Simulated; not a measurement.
Chalcopyrite CuInS2, treated with r²SCAN (plane waves, PAW).

Run with plane-wave cutoff 560 eV, 10×10×10 k mesh, Fermi–Dirac smearing 0.01 eV, no spin polarisation, scalar-relativistic PAW data made under PBE.

Shape and atoms are relaxed at each volume.

The direct gap at Γ against volume; x = 100 ln(V/21.212 Å³). One gap is withheld.

| V (Å³/atom) | x | gap (eV) |
|---|---|---|
| 20.363 | -4.08 | 0.488 |
| 20.787 | -2.02 | 0.422 |
| 21.212 | 0.00 | 0.358 |
| 21.636 | 1.98 | 0.298 |
| 22.060 | 3.92 | ? |

Q: Fit a straight line to the rows shown, give the volume deformation potential and predict the withheld gap.

A: Means of the 4 rows: x̄ = -1.030, ȳ = 0.3915 eV. Σ(x − x̄)(y − ȳ) = -0.6405 and Σ(x − x̄)² = 20.404, so the slope is -0.0314 eV per unit of x, and dE_g/d ln V = -3.1 eV. At x = 3.92: 0.3915 + (-0.0314) × (3.92 − (-1.030)) = 0.236 eV. The run gives 0.241 eV, 0.005 eV above the line, as the curve bends the same way over all rows.

Measured, for comparison: band gap 1.55 eV (temperature not stated, no zero-point or thermal correction, direct or pseudo-direct at Γ; as tabulated in Ghosh et al. (2024), arXiv:2401.16805).

Spin–orbit coupling is not included.

Note: the bulk modulus comes from volumes at which shape and atoms were relaxed.

The program is an electronic-structure code.
